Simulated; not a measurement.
# LiS+ (triplet): wave-function methods side by side at distance S1–Li2 = 4.431 Å, cc-pVDZ, part 2 of 2

Gaussian basis; cc-pVDZ, core rule «outside noble gas», up to 6 orbitals frozen.

**8. CCSDT(Q) on UHF**

Input file in.yaml:

```yaml
crystal:
  periodic: [false, false, false]
  atoms:
    - {symbol: S, position_ang: [0.000000, 0.000000, 0.000000]}
    - {symbol: Li, position_ang: [0.000000, 0.000000, 4.431000]}
basis:
  gaussian: {orbitals: cc-pVDZ}
total_charge: 1
magnetization: {spin_polarized: true, initial_magnetization: 2}
correlation: {method: ccsdt_q, electrons: outside_noble_gas}
```

Launch:

```console
$ dft run in.yaml --threads 1 --pin off --events-out ev --progress --plain --max-ram 2393MiB
```

The log of the run, cut to the lines that bear on the results:

```text
Functional definition: HF
  name "HF"
  cite "Fock, Z. Phys. 61, 126 (1930) doi:10.1007/BF01340294"
  parent pbe
[...]
557 factors; integrals over basis functions are off by at most 1.9e-7 eV
[...]
mean field -11013.53881469 eV, -404.7400861951 hartree, gradient 7.7e-6 eV, S^2 2.008428; 9 other end points of the search recorded, 0 dependent functions left out
determinant -11013.53881469 eV, -404.7400861951 hartree, with singles and doubles -11016.33780196 eV, -404.8429470802 hartree
determinant -11013.34114793 eV, -404.7328220758 hartree, with singles and doubles -11016.14155617 eV, -404.8357351804 hartree
determinant -11013.53881469 eV, -404.7400861951 hartree, with singles and doubles -11016.34044192 eV, -404.8430440966 hartree
determinant -11013.34114793 eV, -404.7328220758 hartree, with singles and doubles -11016.14301805 eV, -404.8357889032 hartree
6 core orbitals not correlated: weight in the atoms' cores, before any rotation towards them, 1.000 or more for the frozen orbitals, at most 0.000 for the correlated occupied ones
reference -11013.53881469 eV, -404.7400861951 hartree; 4, 2 occupied and 22, 24 virtual orbitals, 557 factors
second order -2.28889603 eV of doubles, -0.00000000 eV of singles
cycle   1  -2.68211923 eV  change   -3.9e-1 eV  update   4.2e-2
[...]
cycle  20  -2.84313065 eV  change   -1.7e-8 eV  update   1.3e-7
perturbative correction -0.00282516 eV, -0.0001038228 hartree
Total energy: -11016.38477051 eV, -404.8446731423 hartree
```

Run time: 3.6 s. Hardware: 1 thread of Arm Neoverse V1, shared host.

From the report: ⟨S²⟩ of the determinant 2.008 (pure triplet: 2.00); correlation -2.8460 eV; T1 0.008; largest double amplitude 0.05.

**9. CASSCF and MRCISD+Q, 4 electrons in 4 orbitals**

Input file in.yaml:

```yaml
crystal:
  periodic: [false, false, false]
  atoms:
    - {symbol: S, position_ang: [0.000000, 0.000000, 0.000000]}
    - {symbol: Li, position_ang: [0.000000, 0.000000, 4.431000]}
basis:
  gaussian: {orbitals: cc-pVDZ}
total_charge: 1
magnetization: {spin_polarized: false, initial_magnetization: 2}
correlation: {method: fic_mrcisd_q, electrons: outside_noble_gas, active_space: {window: {electrons: 4, orbitals: 4}}}
```

The command is unchanged.

The log of the run, cut to the lines that bear on the results:

```text
Functional definition: HF
  name "HF"
  cite "Fock, Z. Phys. 61, 126 (1930) doi:10.1007/BF01340294"
  parent pbe
[...]
322 factors; integrals over basis functions are off by at most 6.9e-4 eV
[...]
mean field -11013.42486589 eV, -404.7358986541 hartree, gradient 5.9e-6 eV, S^2 2.000000; 9 other end points of the search recorded, 0 dependent functions left out
reference -11013.42486589 eV, -404.7358986541 hartree; 10, 8 occupied and 22, 24 virtual orbitals, 322 factors
state -11013.75351308 eV, -404.7479762153 hartree
contracted CI cycle   1: correlation 0.00000000 eV, 0.0000000000 hartree, residual 1.18e1 eV
contracted CI cycle   2: correlation -2.48165176 eV, -0.0911990202 hartree, residual 1.58e0 eV
contracted CI cycle   3: correlation -2.52724681 eV, -0.0928746071 hartree, residual 2.45e-1 eV
[...]
contracted CI cycle   3: correlation -2.62492781 eV, -0.0964643179 hartree, residual 5.26e-1 eV
contracted CI cycle   4: correlation -2.63106633 eV, -0.0966899040 hartree, residual 1.48e-1 eV
contracted CI cycle   5: correlation -2.63161482 eV, -0.0967100609 hartree, residual 5.05e-2 eV
contracted CI cycle   6: correlation -2.63168938 eV, -0.0967128009 hartree, residual 2.11e-2 eV
contracted CI cycle   7: correlation -2.63170361 eV, -0.0967133239 hartree, residual 9.30e-3 eV
contracted CI cycle   8: correlation -2.63170607 eV, -0.0967134142 hartree, residual 3.61e-3 eV
contracted CI cycle   9: correlation -2.63170639 eV, -0.0967134260 hartree, residual 1.24e-3 eV
contracted CI cycle  10: correlation -2.63170643 eV, -0.0967134275 hartree, residual 5.00e-4 eV
state -11013.62556529 eV, -404.7432742209 hartree; corrected -11016.39105032 eV, -404.8449039211 hartree
state -11013.75351308 eV, -404.7479762153 hartree; corrected -11016.40546746 eV, -404.8454337412 hartree
Total energy: -11016.40546746 eV, -404.8454337412 hartree
```

It took 1.5 s on 1 thread of Arm Neoverse V1, shared host.

From the report: 20 determinants; active occupations 1.99, 1.00, 1.00, 0.01.

**10. CASSCF and NEVPT2, 4 electrons in 4 orbitals**

in.yaml, as its differences from that of step 9:

```diff
@@ -9,2 +9,2 @@
 magnetization: {spin_polarized: false, initial_magnetization: 2}
-correlation: {method: fic_mrcisd_q, electrons: outside_noble_gas, active_space: {window: {electrons: 4, orbitals: 4}}}
+correlation: {method: sc_nevpt2, electrons: outside_noble_gas, active_space: {window: {electrons: 4, orbitals: 4}}}
```

Same command.

The log of the run, cut to the lines that bear on the results:

```text
Functional definition: HF
  name "HF"
  cite "Fock, Z. Phys. 61, 126 (1930) doi:10.1007/BF01340294"
  parent pbe
[...]
322 factors; integrals over basis functions are off by at most 6.9e-4 eV
[...]
mean field -11013.42486589 eV, -404.7358986541 hartree, gradient 5.9e-6 eV, S^2 2.000000; 9 other end points of the search recorded, 0 dependent functions left out
reference -11013.42486589 eV, -404.7358986541 hartree; 10, 8 occupied and 22, 24 virtual orbitals, 322 factors
state -11013.75351308 eV, -404.7479762153 hartree
state -11013.75351308 eV, -404.7479762153 hartree; corrected -11015.91919912 eV, -404.8275637096 hartree
state -11013.62556529 eV, -404.7432742209 hartree
state -11013.62556529 eV, -404.7432742209 hartree; corrected -11015.87253700 eV, -404.8258489083 hartree
state -11013.75351308 eV, -404.7479762153 hartree; corrected -11015.91919912 eV, -404.8275637096 hartree
Total energy: -11015.91919912 eV, -404.8275637096 hartree
```

Wall time 0.93 s (1 thread of Arm Neoverse V1, shared host).

From the report: 20 determinants; active occupations 1.99, 1.00, 1.00, 0.01.

**11. Full CI**

in.yaml, as its differences from that of step 10:

```diff
@@ -9,2 +9,2 @@
 magnetization: {spin_polarized: false, initial_magnetization: 2}
-correlation: {method: sc_nevpt2, electrons: outside_noble_gas, active_space: {window: {electrons: 4, orbitals: 4}}}
+correlation: {method: fci, electrons: outside_noble_gas}
```

The command is unchanged.

The log of the run, cut to the lines that bear on the results:

```text
Functional definition: HF
  name "HF"
  cite "Fock, Z. Phys. 61, 126 (1930) doi:10.1007/BF01340294"
  parent pbe
[...]
557 factors; integrals over basis functions are off by at most 1.9e-7 eV
[...]
mean field -11013.42486789 eV, -404.7358987273 hartree, gradient 5.9e-6 eV, S^2 2.000000; 9 other end points of the search recorded, 0 dependent functions left out
[...]
determinant -11013.42486789 eV, -404.7358987273 hartree, with singles and doubles -11016.33287997 eV, -404.8427662002 hartree
determinant -11013.23426430 eV, -404.7288941747 hartree, with singles and doubles -11016.13845770 eV, -404.8356213137 hartree
determinant -11013.42486789 eV, -404.7358987273 hartree, with singles and doubles -11016.33715289 eV, -404.8429232271 hartree
determinant -11013.23426430 eV, -404.7288941747 hartree, with singles and doubles -11016.13991054 eV, -404.8356747046 hartree
6 core orbitals not correlated: weight in the atoms' cores, before any rotation towards them, 1.000 or more for the frozen orbitals, at most 0.000 for the correlated occupied ones
reference -11013.42486789 eV, -404.7358987273 hartree; 4, 2 occupied and 22, 24 virtual orbitals, 557 factors
state -11016.38482436 eV, -404.8446751213 hartree
Total energy: -11016.38482436 eV, -404.8446751213 hartree
```

Run time: 13 s. Hardware: 1 thread of Arm Neoverse V1, shared host.

From the report: 1,689,344 determinants, symmetry A2.

**12. Natural occupations**

Natural occupations of the FCI state about the gap (report; correlated orbitals 1 to 10): 1.962, 1.957, 0.994, 0.994, 0.015, 0.013, 0.013, 0.013, 0.011, 0.011. The count of effectively unpaired electrons, Σ n²(2 − n)², is 2.02; a single determinant of this spin has 2.

**13. All levels against the top one**

The yardstick is full CI for this spin, exact in this basis with these frozen cores. Rows without a time are mean-field rows or come out of runs for another level: lower rungs of the coupled-cluster runs, CASSCF and MRCISD of the multireference runs, or the Hartree-Fock search.

Differences are taken before rounding.

```csv
method,energy from the lowest ROHF (meV),from FCI (meV),time
ROHF,0.0,+2960.0,
UHF,-113.9,+2846.0,
RMP2,-2421.3,+538.6,
UMP2,-2402.8,+557.1,
CISD,-2846.3,+113.6,0.81 s
RCCSD,-2912.6,+47.4,
UCCSD,-2915.6,+44.4,
RCCSD(T),-2948.2,+11.7,1.1 s
UCCSD(T),-2949.1,+10.9,1 s
BCCD(T),-2948.6,+11.4,1.2 s
RCCSDT,-2956.7,+3.3,
UCCSDT,-2957.1,+2.9,
RCCSDT(Q),-2959.7,+0.3,3.9 s
UCCSDT(Q),-2959.9,+0.1,3.6 s
CASSCF pair,-328.6,+2631.3,
NEVPT2 pair,-2494.3,+465.6,0.93 s
MRCISD pair,-2857.3,+102.7,
MRCISD+Q pair,-2980.6,-20.6,1.5 s
FCI,-2960.0,0,13 s
```

Among the levels timed on like hardware and quicker than the yardstick, those that no quicker one beats, quickest first: CISD (0.81 s, +113.6 meV); UCCSD(T) (1 s, +10.9 meV); UCCSDT(Q) (3.6 s, +0.1 meV).

**14. Summary of results**

What follows sums up all 2 parts.

```
                         quantity                                                                             value
          FCI from the ROHF energy                                                                        -2.9600 eV
                    RMP2 from FCI                                                                        +538.6 meV
                    UMP2 from FCI                                                                        +557.1 meV
                   RCCSD from FCI                                                                         +47.4 meV
                RCCSD(T) from FCI                                                                         +11.7 meV
                UCCSD(T) from FCI                                                                         +10.9 meV
               RCCSDT(Q) from FCI                                                                          +0.3 meV
               UCCSDT(Q) from FCI                                                                          +0.1 meV
             NEVPT2 pair from FCI                                                                        +465.6 meV
           MRCISD+Q pair from FCI                                                                         -20.6 meV
levels within 1 kcal/mol (43 meV)  RCCSD(T), UCCSD(T), BCCD(T), RCCSDT, UCCSDT, RCCSDT(Q), UCCSDT(Q), MRCISD+Q pair
                    T1 diagnostic                                                                             0.015
   effectively unpaired electrons                                                                              2.02
```

RCCSD(T) misses by +11.7 meV, 0.4 % of the correlation energy. MRCISD+Q pair falls below full CI: the +Q correction isn't variational, and the cores differ from full CI's. One determinant dominates. Of the multireference levels listed MRCISD+Q pair comes nearest in total energy (-20.6 meV), which doesn't show that its space is the better one. These misses are within one basis, not against nature; the frozen cores of restricted and unrestricted runs differ, which can shift their rows.

Levels on UHF freeze UHF's core orbitals, full CI those of ROHF, so the U rows can settle a little off it for that reason alone.

With open shells the CI space here admits some higher excitations, so it is larger than plain CISD.

UCCSDT(Q) reaches 0.1 meV from the reference in 3.6 s, where FCI took 13 s; the quickest level in the cost chart, CISD, takes 0.81 s and misses by 113.6 meV.
